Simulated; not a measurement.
ZrSe$_{2}$ (CdI2 type): measured values beside static-lattice DFT from the program (plane waves, PAW), each functional on its own relaxed cell.

Basis and source of the measured values:
- a, c: temperature not stated; as given in Torbjörn Björkman, The Journal of Chemical Physics (2014), arXiv:1406.2436
- gap: fundamental, indirect; temperature not stated; sources disagree; as given in Miłosz Rybak, Tomasz Woźniak, Magdalena Birowska et al., Nanomaterials (2022), arXiv:2210.12074

| quantity | measured | r²SCAN |
|---|---|---|
| a (Å) | 3.770 | 3.811 |
| c (Å) | 6.122 | 6.415 |
| gap (eV) | 1.18 | 0.76 |

Where the basis is not the static lattice, differences also hold thermal and zero-point effects, which the calculations leave out.

Weakly bound layers, chains or molecules computed without a dispersion correction, so cells and soft constants are ill determined: ZrSe2, CdI2 type. The cell was relaxed under the symmetry of its start. Rows with no word on spin ran without spin polarisation. Scalar-relativistic: spin–orbit coupling is off unless named, which matters more the heavier the elements.

Potentials: the later of the program's two PAW sets.

The program is a plane-wave DFT code.
